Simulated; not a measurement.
# C4H2N radical: trial inputs and their diagnosis

3 inputs were typed for C4H2N radical. Each is run as it stands; the log then has to tell whether the result can be used.

Method: the settings change from run to run; program: unnamed code, Gaussian basis.

### 1 The relaxed structure

An earlier PBE0-D4 in a triple-zeta def2 set relaxation fixed the geometry.

SMILES `[CH2]C#CC#N`, 7 atoms, charge 0, spin multiplicity 2.

Atoms are counted from 1 here; the program's logs count them from 0.

Bond lengths: C1–C2 1.347 Å, C1–H6 1.083 Å, C1–H7 1.083 Å, C2–C3 1.232 Å, C3–C4 1.352 Å, C4–N5 1.161 Å. Angles: C2–C1–H6 120.7°, C2–C1–H7 120.7°, H6–C1–H7 118.7°, C1–C2–C3 180.0°, C2–C3–C4 180.0°, C3–C4–N5 180.0°.

### 2 Try 1

in.yaml

```yaml
crystal:
  periodic: [false, false, false]
  atoms:
    - {symbol: C, position_ang: [-1.566244, 2.076549, 2.551622]}
    - {symbol: C, position_ang: [-0.379706, 0.302669, 0.551967]}
    - {symbol: C, position_ang: [0.823045, -1.182214, -1.222139]}
    - {symbol: C, position_ang: [1.967910, -2.951546, -3.368880]}
    - {symbol: N, position_ang: [3.092159, -4.632233, -5.040357]}
    - {symbol: H, position_ang: [-3.519576, 1.658792, 3.739978]}
    - {symbol: H, position_ang: [-0.362651, 4.261852, 3.133074]}
basis:
  gaussian: {orbitals: def2-TZVPP}
magnetization: {spin_polarized: true, initial_magnetization: 3}
hamiltonian: {xc: {name: HF}}
output: {forces: true}
```

Run with:

```console
> dft run in.yaml --threads 4 --pin off --events-out ev --progress --plain --max-ram 10444MiB
```

Standard output:

```text
Functional definition: HF
  name "HF"
  cite "Fock, Z. Phys. 61, 126 (1930) doi:10.1007/BF01340294"
  parent pbe
  exchange = exact_x
  correlation = 0
1232 factors; their error is unknown
mean field evaluation 1: about -5543.7986 eV, gradient 6.7e1 eV
mean field evaluation 2: about -5221.1583 eV, gradient 1.3e2 eV
mean field evaluation 4: about -5581.1924 eV, gradient 3.0e1 eV
mean field evaluation 8: about -5595.6311 eV, gradient 7.1e0 eV
mean field evaluation 16: about -5543.7986 eV, gradient 6.7e1 eV
mean field evaluation 32: about -5607.5264 eV, gradient 2.0e-2 eV
mean field evaluation 64: about -5607.5227 eV, gradient 2.2e-8 eV
mean field evaluation 96: about -5610.0645 eV, gradient 2.9e-1 eV
mean field evaluation 128: about -5610.1472 eV, gradient 2.9e-5 eV
mean field evaluation 160: about -5610.1433 eV, gradient 1.9e-2 eV
mean field evaluation 192: about -5610.1446 eV, gradient 2.5e-2 eV
mean field evaluation 224: about -5610.1392 eV, gradient 1.0e-2 eV
mean field evaluation 256: about -5610.1460 eV, gradient 2.8e-3 eV
mean field evaluation 288: about -5610.1428 eV, gradient 9.9e-2 eV
mean field evaluation 320: about -5610.1420 eV, gradient 1.2e-2 eV
mean field evaluation 352: about -5610.1337 eV, gradient 5.9e-2 eV
mean field evaluation 384: about -5610.1155 eV, gradient 4.1e-1 eV
mean field evaluation 416: about -5610.1403 eV, gradient 2.5e-2 eV
mean field evaluation 448: about -5610.1384 eV, gradient 5.8e-2 eV
mean field evaluation 480: about -5609.0922 eV, gradient 6.7e0 eV
mean field evaluation 512: about -5607.9113 eV, gradient 2.6e0 eV
mean field evaluation 544: about -5610.1263 eV, gradient 9.2e-2 eV
mean field evaluation 576: about -5610.1366 eV, gradient 8.3e-2 eV
mean field evaluation 608: about -5610.1454 eV, gradient 2.1e-4 eV
mean field evaluation 640: about -5592.3901 eV, gradient 2.9e1 eV
mean field evaluation 672: about -5605.4173 eV, gradient 5.2e0 eV
mean field evaluation 704: about -5599.0915 eV, gradient 6.3e0 eV
mean field evaluation 736: about -5596.9209 eV, gradient 7.1e0 eV
mean field evaluation 768: about -5598.1386 eV, gradient 1.5e1 eV
mean field evaluation 800: about -5606.7453 eV, gradient 1.6e0 eV
mean field evaluation 832: about -5610.1618 eV, gradient 8.5e-2 eV
mean field evaluation 864: about -5608.1694 eV, gradient 7.9e0 eV
mean field evaluation 896: about -5610.1691 eV, gradient 3.8e-2 eV
Error: SIGTERM received: run cancelled behind 909 evaluations of the mean field
```

Run time: 91 s. Hardware: 4 threads of Arm Neoverse V1, shared host.

What is wrong: The run hit its time limit. The geometry is stretched to more than twice its size. The shortest distance is 2.32 Å (C1–H6), against 1.08 Å in the relaxed molecule. It also asks for charge 0 and multiplicity 4, another species or state than the molecule above. Its coordinates are also moved off the relaxed structure. To mend it, use the relaxed coordinates, and set charge and spin to those of the species named.

### 3 Try 2

in.yaml

```yaml
crystal:
  periodic: [false, false, false]
  atoms:
    - {symbol: C, position_ang: [-0.700918, 1.015483, 1.157603]}
    - {symbol: C, position_ang: [-0.142850, 0.206601, 0.235701]}
    - {symbol: C, position_ang: [0.367372, -0.532572, -0.606972]}
    - {symbol: C, position_ang: [0.927421, -1.343680, -1.531658]}
    - {symbol: N, position_ang: [1.408643, -2.040529, -2.326198]}
    - {symbol: H, position_ang: [-1.609052, 0.723970, 1.671659]}
    - {symbol: H, position_ang: [-0.250605, 1.970716, 1.399874]}
basis:
  gaussian: {orbitals: cc-pVTZ}
magnetization: {spin_polarized: true, initial_magnetization: 1}
hamiltonian: {xc: {name: CCSD(T)}, dispersion: d3bjatm}
output: {forces: true}
```

Same command.

Standard output:

```text
Error: YAML parse error: error: line 14 column 19: hamiltonian.xc: no functional is named "CCSD(T)"; the names, which are not case-sensitive, are SVWN5, SPW92, PBE, PBE0, PBEsol, revPBE, revPBE0, RPBE, rPW86-PBE, HSE06, wPBEh, LC-wPBE, HISS, HF, BLYP, B3LYP, B3LYP5, BHLYP, CAM-B3LYP, r2SCAN, r2SCANh, r2SCAN0, r2SCAN50, B97, wB97, wB97X, wB97X-V, B97M-V, wB97M-V, B2PLYP, B2GP-PLYP, PBE0-DH, PBE-QIDH
  --> <input>:14:19
   |
12 |   gaussian: {orbitals: cc-pVTZ}
13 | magnetization: {spin_polarized: true, initial_magnetization: 1}
14 | hamiltonian: {xc: {name: CCSD(T)}, dispersion: d3bjatm}
   |                   ^ hamiltonian.xc: no functional is named "CCSD(T)"; the names, which are not case-sensitive, are SVWN5, SPW92, PBE, PBE0, PBEsol, revPBE, revPBE0, RPBE, rPW86-PBE, HSE06, wPBEh, LC-wPBE, HISS, HF, BLYP, B3LYP, B3LYP5, BHLYP, CAM-B3LYP, r2SCAN, r2SCANh, r2SCAN0, r2SCAN50, B97, wB97, wB97X, wB97X-V, B97M-V, wB97M-V, B2PLYP, B2GP-PLYP, PBE0-DH, PBE-QIDH
15 | output: {forces: true}
   |
```

Wall time 0.05 s (4 threads of Arm Neoverse V1, shared host).

Diagnosis: The program refused the input. The method's name isn't one that the program takes here. Fix: set xc to hf, put the coupled-cluster method under correlation, and drop any dispersion key.

### 4 Try 3

in.yaml

```yaml
crystal:
  periodic: [false, false, false]
  atoms:
    - {symbol: C, position_ang: [-1.542020, 2.234063, 2.546726]}
    - {symbol: C, position_ang: [-0.314270, 0.454523, 0.518543]}
    - {symbol: C, position_ang: [0.808218, -1.171658, -1.335338]}
    - {symbol: C, position_ang: [2.040326, -2.956096, -3.369647]}
    - {symbol: N, position_ang: [3.099014, -4.489163, -5.117635]}
    - {symbol: H, position_ang: [-3.539915, 1.592734, 3.677650]}
    - {symbol: H, position_ang: [-0.551331, 4.335575, 3.079723]}
basis:
  gaussian: {orbitals: STO-3G}
total_charge: 1
hamiltonian: {xc: {name: BHLYP}, dispersion: d3bj, pseudopotentials: {relativity: scalar}}
output: {forces: true}
```

Same command.

Standard output (excerpt; [...] marks lines left out):

```text
Functional definition: BHLYP
  name "BHLYP"
  cite "Becke, J. Chem. Phys. 98, 1372 (1993) doi:10.1063/1.464304"
  cite "Becke, Phys. Rev. A 38, 3098 (1988) doi:10.1103/PhysRevA.38.3098"
  cite "Lee, Yang & Parr, Phys. Rev. B 37, 785 (1988) doi:10.1103/PhysRevB.37.785"
[...]
335 factors; integrals over basis functions are off by at most 3.5e-5 eV
[...]
mean field -5539.09784384 eV, -203.5580912258 hartree, gradient 1.3e-10 eV, S^2 0.000000; 6 other end points of the search recorded, 0 dependent functions left out
[...]
reference -5539.09802262 eV, -203.5580977957 hartree; 16, 16 occupied and 11, 11 virtual orbitals, 335 factors
Total energy: -5539.22153775 eV, -203.5626368930 hartree
Relativity: scalar
Atom 0 at    -1.542020     2.234063     2.546726 Å, force    -1.386897     2.016913     2.318714 eV/Å
Atom 1 at    -0.314270     0.454523     0.518543 Å, force     0.719543    -1.053796    -1.238810 eV/Å
Atom 2 at     0.808218    -1.171658    -1.335338 Å, force    -0.387357     0.571667     0.685989 eV/Å
Atom 3 at     2.040326    -2.956096    -3.369647 Å, force     1.282534    -1.864647    -2.151447 eV/Å
Atom 4 at     3.099014    -4.489163    -5.117635 Å, force    -1.661535     2.409502     2.758978 eV/Å
Atom 5 at    -3.539915     1.592734     3.677650 Å, force     3.186644     1.226885    -1.680840 eV/Å
Atom 6 at    -0.551331     4.335575     3.079723 Å, force    -1.752932    -3.306524    -0.692583 eV/Å
Dipole moment:     0.326004    -0.471752    -0.535248 e Å
```

Wall time 4.7 s (4 threads of Arm Neoverse V1, shared host).

Diagnosis: It ended without an error, which proves nothing about the input. The geometry is stretched to more than twice its size. The shortest distance is 2.38 Å (C1–H6), against 1.08 Å in the relaxed molecule. It also asks for charge 1 and multiplicity 1, another species or state than the molecule above. Its energy is no property of the relaxed molecule. Fix: use the relaxed coordinates, and set charge and spin to those of the species named.

### 5 How the tries ended

| try | level | ended | cause | time |
| --- | --- | --- | --- | --- |
| 1 | HF/def2-TZVPP | timeout | the geometry is stretched to more than twice its size | 91 s |
| 2 | CCSD(T)/cc-pVTZ | refused | the method's name isn't one that the program takes here | 0.05 s |
| 3 | BHLYP/STO-3G | converged | the geometry is stretched to more than twice its size | 4.7 s |

In words: 1 timeout, 1 refused, 1 converged. A refusal costs next to no computing time. The dangerous case is the input that converges on a wrong geometry, charge, spin, basis or grid: often only a look at the input shows it.
